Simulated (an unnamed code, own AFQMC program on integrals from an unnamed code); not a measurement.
# B2H (doublet): quantum Monte Carlo beside coupled cluster at angle B2–B1–H3 = 138.0°, 6-31G

Aim: compute B2H (doublet) with auxiliary-field quantum Monte Carlo on the same integrals as coupled cluster, and set the energies side by side.

Program: unnamed code, Gaussian basis, and an in-house AFQMC program on its integrals; all values are calculated. Level of theory: 6-31G, frozen cores. These are calculated values, not measurements.

The runs, in order: Full CI; PBE (unrestricted); r2SCAN (unrestricted); PBE0 (unrestricted); B3LYP (unrestricted); wB97M-V (unrestricted); B2PLYP (unrestricted); CCSD(T) on UHF; Full CI; Full CI (quartet); CCSDT(Q) on UHF; CCSDTQ on UHF; Phaseless AFQMC, CISD trial on UHF; Phaseless AFQMC, CISD trial on UHF; CCSD(T) on ROHF; Full CI; CCSDT(Q) on ROHF; CCSDTQ on ROHF; Phaseless AFQMC, CISD trial on ROHF; Phaseless AFQMC, CISD trial on ROHF.

9 further runs of the same task are left out: 9 that didn't finish.

### Step 1. The geometry

The geometry derives from a PBE0/def2-TZVP stationary point (not a proven minimum). One angle is set to the value named; bond lengths are kept.

3 atoms, charge 0, spin multiplicity 2.

Atoms are counted from 1 here; the program's logs count them from 0.

Bond lengths: B1–B2 1.523 Å, B1–H3 1.177 Å. Angles: B2–B1–H3 138.0°.

Coordinates:

```xyz
3
charge 0, multiplicity 2
B    -0.2795    0.0000    0.6302
B     0.2662    0.0000   -0.7914
H     0.1425    0.0000    1.7294
```

### Step 2. Full CI

Input file in.yaml:

```yaml
crystal:
  periodic: [false, false, false]
  atoms:
    - {symbol: B, position_ang: [-0.279487, 0.000000, 0.630168]}
    - {symbol: B, position_ang: [0.266204, 0.000000, -0.791406]}
    - {symbol: H, position_ang: [0.142471, 0.000000, 1.729407]}
basis:
  gaussian: {orbitals: 6-31G}
magnetization: {spin_polarized: false, initial_magnetization: 1}
correlation: {method: fci, electrons: outside_noble_gas}
```

The run is started by

```bash
dft run in.yaml --threads 1 --pin off --events-out ev --progress --plain --max-ram 16896MiB --backend cuda --devices 0, --max-vram 18GiB
```

What it wrote, cut to the lines that bear on the results:

```text
Functional definition: HF
  name "HF"
  cite "Fock, Z. Phys. 61, 126 (1930) doi:10.1007/BF01340294"
  parent pbe
[...]
447 factors; integrals over basis functions are off by at most 1.6e-7 eV
[...]
mean field -1352.27033783 eV, -49.6950183137 hartree, gradient 2.5e-6 eV, S^2 0.750000; 15 other end points of the search recorded, 0 dependent functions left out
[...]
determinant -1352.27033783 eV, -49.6950183137 hartree, with singles and doubles -1355.35287764 eV, -49.8082995620 hartree
determinant -1352.06225101 eV, -49.6873712641 hartree, with singles and doubles -1355.05472283 eV, -49.7973425748 hartree
[...]
determinant -1351.99066508 eV, -49.6847405297 hartree, with singles and doubles -1355.43117008 eV, -49.8111767563 hartree
unrestricted determinant -1353.46910689 eV, -49.7390722637 hartree, S^2 1.7301
2 core orbitals not correlated: weight in the atoms' cores, before any rotation towards them, 1.000 or more for the frozen orbitals, at most 0.000 for the correlated occupied ones
reference -1352.27033783 eV, -49.6950183137 hartree; 4, 3 occupied and 14, 15 virtual orbitals, 447 factors
state -1355.76182168 eV, -49.8233279785 hartree
2 core orbitals not correlated: weight in the atoms' cores, before any rotation towards them, 1.000 or more for the frozen orbitals, at most 0.000 for the correlated occupied ones
state -1355.76103855 eV, -49.8232991988 hartree
Total energy: -1355.76182168 eV, -49.8233279785 hartree
```

It took 23 s on 1 × NVIDIA H100 80GB HBM3 with 1 thread of AMD EPYC 7R13 (Zen 3), shared host; peak host memory 1.4 GiB.

From the report: 1,247,040 determinants, symmetry A''.

### Step 3. PBE (unrestricted)

in.yaml, as its differences from that of step 2:

```diff
@@ -8,3 +8,4 @@
   gaussian: {orbitals: 6-31G}
-magnetization: {spin_polarized: false, initial_magnetization: 1}
-correlation: {method: fci, electrons: outside_noble_gas}
+magnetization: {spin_polarized: true, initial_magnetization: 1}
+hamiltonian: {xc: {name: PBE}}
+output: {orbitals: {seedname: orbitals}}
```

The run is started by

```bash
dft run in.yaml --threads 1 --pin off --events-out ev --progress --plain --max-ram 5632MiB --backend cpu
```

What it wrote, cut to the lines that bear on the results:

```text
Functional definition: PBE
  name "PBE"
  cite "Perdew, Burke & Ernzerhof, Phys. Rev. Lett. 77, 3865 (1996) doi:10.1103/PhysRevLett.77.3865"
  parent pbe
[...]
284 factors; integrals over basis functions are off by at most 2.5e-4 eV
[...]
mean field -1359.63521012 eV, -49.9656723782 hartree, gradient 1.6e-6 eV, S^2 1.647217; 11 other end points of the search recorded, 0 dependent functions left out
reference -1359.63523665 eV, -49.9656733531 hartree; 6, 5 occupied and 14, 15 virtual orbitals, 284 factors
Total energy: -1359.63523665 eV, -49.9656733531 hartree
```

It took 1.6 s on 1 thread of AMD EPYC 7R13 (Zen 3), shared host; peak memory 1.4 GiB.

From the report: ⟨S²⟩ of the determinant 1.647 (pure doublet: 0.75). The determinant is far from a pure spin state, so its energy mixes those of several spin states (harmless only where they are near-degenerate, as at dissociation).

### Step 4. r2SCAN (unrestricted)

in.yaml, as its differences from that of step 3:

```diff
@@ -9,3 +9,2 @@
 magnetization: {spin_polarized: true, initial_magnetization: 1}
-hamiltonian: {xc: {name: PBE}}
-output: {orbitals: {seedname: orbitals}}
+hamiltonian: {xc: {name: r2SCAN}}
```

Launched as before.

What it wrote, cut to the lines that bear on the results:

```text
Functional definition: r2SCAN
  name "r2SCAN"
  cite "Furness, Kaplan, Ning, Perdew & Sun, J. Phys. Chem. Lett. 11, 8208 (2020) doi:10.1021/acs.jpclett.0c02405"
  cite "Furness, Kaplan, Ning, Perdew & Sun, J. Phys. Chem. Lett. 11, 9248 (2020) doi:10.1021/acs.jpclett.0c03077"
  parent r2scan
[...]
284 factors; integrals over basis functions are off by at most 2.5e-4 eV
[...]
mean field -1361.20021731 eV, -50.0231853314 hartree, gradient 3.2e-6 eV, S^2 1.683586; 13 other end points of the search recorded, 0 dependent functions left out
reference -1361.20022401 eV, -50.0231855779 hartree; 6, 5 occupied and 14, 15 virtual orbitals, 284 factors
Total energy: -1361.20022401 eV, -50.0231855779 hartree
```

Run time: 2.9 s. Hardware: 1 thread of AMD EPYC 7R13 (Zen 3), shared host; peak memory 1.4 GiB.

From the report: ⟨S²⟩ of the determinant 1.684 (pure doublet: 0.75). The determinant is far from a pure spin state, so its energy mixes those of several spin states (harmless only where they are near-degenerate, as at dissociation).

### Step 5. PBE0 (unrestricted)

in.yaml, as its differences from that of step 4:

```diff
@@ -9,2 +9,3 @@
 magnetization: {spin_polarized: true, initial_magnetization: 1}
-hamiltonian: {xc: {name: r2SCAN}}
+hamiltonian: {xc: {name: PBE0}}
+output: {orbitals: {seedname: orbitals}}
```

The command is unchanged.

What it wrote, cut to the lines that bear on the results:

```text
Functional definition: PBE0
  name "PBE0"
  cite "Adamo & Barone, J. Chem. Phys. 110, 6158 (1999) doi:10.1063/1.478522"
  cite "Perdew, Burke & Ernzerhof, Phys. Rev. Lett. 77, 3865 (1996) doi:10.1103/PhysRevLett.77.3865"
  parent pbe
[...]
284 factors; integrals over basis functions are off by at most 2.5e-4 eV
[...]
mean field -1359.96495378 eV, -49.9777902341 hartree, gradient 5.5e-6 eV, S^2 1.673490; 10 other end points of the search recorded, 0 dependent functions left out
reference -1359.96497359 eV, -49.9777909622 hartree; 6, 5 occupied and 14, 15 virtual orbitals, 284 factors
Total energy: -1359.96497359 eV, -49.9777909622 hartree
```

It took 1.3 s on 1 thread of AMD EPYC 7R13 (Zen 3), shared host; peak memory 1.4 GiB.

From the report: ⟨S²⟩ of the determinant 1.673 (pure doublet: 0.75). The determinant is far from a pure spin state, so its energy mixes those of several spin states (harmless only where they are near-degenerate, as at dissociation).

### Step 6. B3LYP (unrestricted)

in.yaml, as its differences from that of step 5:

```diff
@@ -9,3 +9,2 @@
 magnetization: {spin_polarized: true, initial_magnetization: 1}
-hamiltonian: {xc: {name: PBE0}}
-output: {orbitals: {seedname: orbitals}}
+hamiltonian: {xc: {name: B3LYP}}
```

Launched as before.

What it wrote, cut to the lines that bear on the results:

```text
Functional definition: B3LYP
  name "B3LYP"
  cite "Stephens, Devlin, Chabalowski & Frisch, J. Phys. Chem. 98, 11623 (1994) doi:10.1021/j100096a001"
  cite "Becke, Phys. Rev. A 38, 3098 (1988) doi:10.1103/PhysRevA.38.3098"
  cite "Lee, Yang & Parr, Phys. Rev. B 37, 785 (1988) doi:10.1103/PhysRevB.37.785"
  cite "Vosko, Wilk & Nusair, Can. J. Phys. 58, 1200 (1980) doi:10.1139/p80-159"
[...]
284 factors; integrals over basis functions are off by at most 2.5e-4 eV
[...]
mean field -1362.22102803 eV, -50.0606994336 hartree, gradient 2.9e-6 eV, S^2 1.649723; 10 other end points of the search recorded, 0 dependent functions left out
reference -1362.22121351 eV, -50.0607062500 hartree; 6, 5 occupied and 14, 15 virtual orbitals, 284 factors
Total energy: -1362.22121351 eV, -50.0607062500 hartree
```

It took 1.3 s on 1 thread of AMD EPYC 7R13 (Zen 3), shared host; peak memory 1.4 GiB.

From the report: ⟨S²⟩ of the determinant 1.650 (pure doublet: 0.75). The determinant is far from a pure spin state, so its energy mixes those of several spin states (harmless only where they are near-degenerate, as at dissociation).

### Step 7. wB97M-V (unrestricted)

in.yaml, as its differences from that of step 6:

```diff
@@ -9,2 +9,3 @@
 magnetization: {spin_polarized: true, initial_magnetization: 1}
-hamiltonian: {xc: {name: B3LYP}}
+hamiltonian: {xc: {name: wB97M-V}}
+output: {orbitals: {seedname: orbitals}}
```

The command is unchanged.

What it wrote, cut to the lines that bear on the results:

```text
Functional definition: wB97M-V
  name "wB97M-V"
  cite "Mardirossian & Head-Gordon, J. Chem. Phys. 144, 214110 (2016) doi:10.1063/1.4952647"
  cite "Becke, J. Chem. Phys. 107, 8554 (1997) doi:10.1063/1.475007"
  cite "Vydrov & Van Voorhis, J. Chem. Phys. 133, 244103 (2010) doi:10.1063/1.3521275"
  # Of w^i u^j: cxij and so on, Table III.
[...]
  gx(w, u) = 1 - cx + cx01*u + cx10*w
[...]
284 factors; integrals over basis functions are off by at most 2.5e-4 eV
91 factors; integrals over basis functions are off by at most 5.7e-6 eV
[...]
mean field -1360.91625984 eV, -50.0127500868 hartree, gradient 2.4e-5 eV, S^2 1.615178; 6 other end points of the search recorded, 0 dependent functions left out
reference -1360.91628431 eV, -50.0127509861 hartree; 6, 5 occupied and 14, 15 virtual orbitals, 284 factors
Total energy: -1360.91628431 eV, -50.0127509861 hartree
```

Wall time 2.9 s (1 thread of AMD EPYC 7R13 (Zen 3), shared host); peak memory 1.4 GiB.

From the report: ⟨S²⟩ of the determinant 1.615 (pure doublet: 0.75). The determinant is far from a pure spin state, so its energy mixes those of several spin states (harmless only where they are near-degenerate, as at dissociation).

### Step 8. B2PLYP (unrestricted)

in.yaml, as its differences from that of step 7:

```diff
@@ -9,3 +9,3 @@
 magnetization: {spin_polarized: true, initial_magnetization: 1}
-hamiltonian: {xc: {name: wB97M-V}}
-output: {orbitals: {seedname: orbitals}}
+hamiltonian: {xc: {name: B2PLYP}}
+correlation: {electrons: outside_noble_gas}
```

Same command.

What it wrote, cut to the lines that bear on the results:

```text
Functional definition: B2PLYP
  name "B2PLYP"
  cite "Grimme, J. Chem. Phys. 124, 034108 (2006) doi:10.1063/1.2148954"
  cite "Becke, Phys. Rev. A 38, 3098 (1988) doi:10.1103/PhysRevA.38.3098"
  cite "Lee, Yang & Parr, Phys. Rev. B 37, 785 (1988) doi:10.1103/PhysRevB.37.785"
[...]
284 factors; integrals over basis functions are off by at most 2.5e-4 eV
[...]
mean field -1359.15806964 eV, -49.9481377890 hartree, gradient 2.5e-6 eV, S^2 1.691650; 11 other end points of the search recorded, 0 dependent functions left out
2 core orbitals not correlated: weight in the atoms' cores, before any rotation towards them, 1.000 or more for the frozen orbitals, at most 0.000 for the correlated occupied ones
reference -1359.15818570 eV, -49.9481420540 hartree; 4, 3 occupied and 14, 15 virtual orbitals, 284 factors
second order -2.40792549 eV of doubles, -0.00000000 eV of singles
Total energy: -1359.80832558 eV, -49.9720342540 hartree
```

Run time: 1.5 s. Hardware: 1 thread of AMD EPYC 7R13 (Zen 3), shared host; peak memory 1.4 GiB.

From the report: ⟨S²⟩ of the determinant 1.692 (pure doublet: 0.75). The determinant is far from a pure spin state, so its energy mixes those of several spin states (harmless only where they are near-degenerate, as at dissociation).

### Step 9. CCSD(T) on UHF

in.yaml, as its differences from that of step 8:

```diff
@@ -9,3 +9,2 @@
 magnetization: {spin_polarized: true, initial_magnetization: 1}
-hamiltonian: {xc: {name: B2PLYP}}
-correlation: {electrons: outside_noble_gas}
+correlation: {method: ccsd_t, electrons: outside_noble_gas, hamiltonian_folder: ham}
```

The run is started by

```bash
dft run in.yaml --threads 1 --pin off --events-out ev --progress --plain --max-ram 16896MiB --backend cuda --devices 0, --max-vram 18GiB
```

What it wrote, cut to the lines that bear on the results:

```text
Functional definition: HF
  name "HF"
  cite "Fock, Z. Phys. 61, 126 (1930) doi:10.1007/BF01340294"
  parent pbe
[...]
284 factors; integrals over basis functions are off by at most 2.5e-4 eV
[...]
mean field -1353.46908517 eV, -49.7390714657 hartree, gradient 2.2e-6 eV, S^2 1.730066; 29 other end points of the search recorded, 0 dependent functions left out
determinant -1353.46908517 eV, -49.7390714657 hartree, with singles and doubles -1355.91525752 eV, -49.8289666413 hartree
[...]
second order -1.64449692 eV of doubles, -0.00000000 eV of singles
cycle   1  -2.53497307 eV  change   -5.3e-6 eV  update   6.1e-6
[...]
cycle   3  -2.53498554 eV  change    3.1e-8 eV  update   2.0e-6
perturbative correction -0.21129569 eV, -0.0077649735 hartree
WARN: the results are in doubt because among natural orbitals full CI differs from the method by +0.673 eV
Total energy: -1356.21536640 eV, -49.8399954395 hartree
In doubt: among natural orbitals full CI differs from the method by +0.673 eV
```

It took 24 s on 1 × NVIDIA H100 80GB HBM3 with 1 thread of AMD EPYC 7R13 (Zen 3), shared host; peak host memory 1.4 GiB.

From the report: ⟨S²⟩ of the determinant 1.730 (pure doublet: 0.75); correlation -2.7463 eV; T1 0.054; largest double amplitude 0.34. The determinant is far from a pure spin state, so its energy mixes those of several spin states (harmless only where they are near-degenerate, as at dissociation). The program marks this result as in doubt; its last lines say why.

This run also writes the integrals to the folder ham.

### Step 10. Full CI

Input file in.yaml:

```yaml
hamiltonian:
  integrals:
    folder: ../ham
correlation: {method: fci}
```

Same command.

What it wrote:

```text
Functional definition: HF
  name "HF"
  cite "Fock, Z. Phys. 61, 126 (1930) doi:10.1007/BF01340294"
  parent pbe
  exchange = exact_x
  correlation = 0
reference -1353.46908517 eV, -49.7390714657 hartree; 4, 3 occupied and 14, 15 virtual orbitals, 284 factors
state -1356.56232414 eV, -49.8527459012 hartree
Total energy: -1356.56232414 eV, -49.8527459012 hartree
```

Run time: 7.5 s. Hardware: 1 × NVIDIA H100 80GB HBM3 with 1 thread of AMD EPYC 7R13 (Zen 3), shared host; peak host memory 1.4 GiB.

From the report: 1,247,040 determinants.

### Step 11. Full CI (quartet)

Input file in.yaml:

```yaml
crystal:
  periodic: [false, false, false]
  atoms:
    - {symbol: B, position_ang: [-0.279487, 0.000000, 0.630168]}
    - {symbol: B, position_ang: [0.266204, 0.000000, -0.791406]}
    - {symbol: H, position_ang: [0.142471, 0.000000, 1.729407]}
basis:
  gaussian: {orbitals: 6-31G}
magnetization: {spin_polarized: false, initial_magnetization: 3}
correlation: {method: fci, electrons: outside_noble_gas}
```

The command is unchanged.

What it wrote, cut to the lines that bear on the results:

```text
Functional definition: HF
  name "HF"
  cite "Fock, Z. Phys. 61, 126 (1930) doi:10.1007/BF01340294"
  parent pbe
[...]
448 factors; integrals over basis functions are off by at most 1.6e-7 eV
[...]
mean field -1354.05424678 eV, -49.7605757581 hartree, gradient 7.6e-6 eV, S^2 3.750000; 0 other end points of the search recorded, 0 dependent functions left out
[...]
2 core orbitals not correlated: weight in the atoms' cores, before any rotation towards them, 1.000 or more for the frozen orbitals, at most 0.000 for the correlated occupied ones
reference -1354.05424678 eV, -49.7605757581 hartree; 5, 2 occupied and 13, 16 virtual orbitals, 448 factors
state -1356.56294300 eV, -49.8527686437 hartree
Total energy: -1356.56294300 eV, -49.8527686437 hartree
```

It took 4.6 s on 1 × NVIDIA H100 80GB HBM3 with 1 thread of AMD EPYC 7R13 (Zen 3), shared host; peak host memory 1.4 GiB.

From the report: 658,896 determinants, symmetry A''.

### Step 12. CCSDT(Q) on UHF

in.yaml, as its differences from that of step 11:

```diff
@@ -8,3 +8,3 @@
   gaussian: {orbitals: 6-31G}
-magnetization: {spin_polarized: false, initial_magnetization: 3}
-correlation: {method: fci, electrons: outside_noble_gas}
+magnetization: {spin_polarized: true, initial_magnetization: 1}
+correlation: {method: ccsdt_q, electrons: outside_noble_gas}
```

Same command.

What it wrote, cut to the lines that bear on the results:

```text
Functional definition: HF
  name "HF"
  cite "Fock, Z. Phys. 61, 126 (1930) doi:10.1007/BF01340294"
  parent pbe
[...]
447 factors; integrals over basis functions are off by at most 1.6e-7 eV
[...]
mean field -1353.46910689 eV, -49.7390722637 hartree, gradient 2.2e-6 eV, S^2 1.730066; 29 other end points of the search recorded, 0 dependent functions left out
determinant -1353.46910689 eV, -49.7390722637 hartree, with singles and doubles -1355.91528674 eV, -49.8289677154 hartree
[...]
second order -1.64451724 eV of doubles, -0.00000000 eV of singles
cycle   1  -2.02778910 eV  change   -3.8e-1 eV  update   7.0e-2
[...]
cycle  14  -3.06159017 eV  change   -2.0e-7 eV  update   9.1e-8
perturbative correction -0.07327437 eV, -0.0026927835 hartree
WARN: the results are in doubt because among natural orbitals full CI differs from the method by +0.874 eV
Total energy: -1356.60397142 eV, -49.8542764106 hartree
In doubt: among natural orbitals full CI differs from the method by +0.874 eV
```

It took 25 s on 1 × NVIDIA H100 80GB HBM3 with 1 thread of AMD EPYC 7R13 (Zen 3), shared host; peak host memory 1.4 GiB.

From the report: ⟨S²⟩ of the determinant 1.730 (pure doublet: 0.75); correlation -3.1349 eV; T1 0.103; largest double amplitude 0.95. The determinant is far from a pure spin state, so its energy mixes those of several spin states (harmless only where they are near-degenerate, as at dissociation). The program marks this result as in doubt; its last lines say why.

### Step 13. CCSDTQ on UHF

in.yaml, as its differences from that of step 12:

```diff
@@ -9,2 +9,2 @@
 magnetization: {spin_polarized: true, initial_magnetization: 1}
-correlation: {method: ccsdt_q, electrons: outside_noble_gas}
+correlation: {method: ccsdtq, electrons: outside_noble_gas}
```

Same command.

What it wrote, cut to the lines that bear on the results:

```text
Functional definition: HF
  name "HF"
  cite "Fock, Z. Phys. 61, 126 (1930) doi:10.1007/BF01340294"
  parent pbe
[...]
447 factors; integrals over basis functions are off by at most 1.6e-7 eV
[...]
mean field -1353.46910689 eV, -49.7390722637 hartree, gradient 2.2e-6 eV, S^2 1.730066; 29 other end points of the search recorded, 0 dependent functions left out
determinant -1353.46910689 eV, -49.7390722637 hartree, with singles and doubles -1355.91528674 eV, -49.8289677154 hartree
[...]
reference -1353.46910689 eV, -49.7390722637 hartree; 4, 3 occupied and 14, 15 virtual orbitals, 447 factors
second order -1.64451724 eV of doubles, -0.00000000 eV of singles
cycle   1  -2.02778984 eV  change   -3.8e-1 eV  update   7.0e-2
[...]
cycle  43  -3.09308558 eV  change    2.2e-7 eV  update   2.0e-7
WARN: the results are in doubt because among natural orbitals full CI differs from the method by +0.869 eV
Total energy: -1356.56219247 eV, -49.8527410622 hartree
In doubt: among natural orbitals full CI differs from the method by +0.869 eV
```

It took 38 s on 1 × NVIDIA H100 80GB HBM3 with 1 thread of AMD EPYC 7R13 (Zen 3), shared host; peak host memory 1.4 GiB.

From the report: ⟨S²⟩ of the determinant 1.730 (pure doublet: 0.75); correlation -3.0931 eV; T1 0.105; largest double amplitude 0.99. The determinant is far from a pure spin state, so its energy mixes those of several spin states (harmless only where they are near-degenerate, as at dissociation). The program marks this result as in doubt; its last lines say why.

(Part 1 of 2 ends here.)
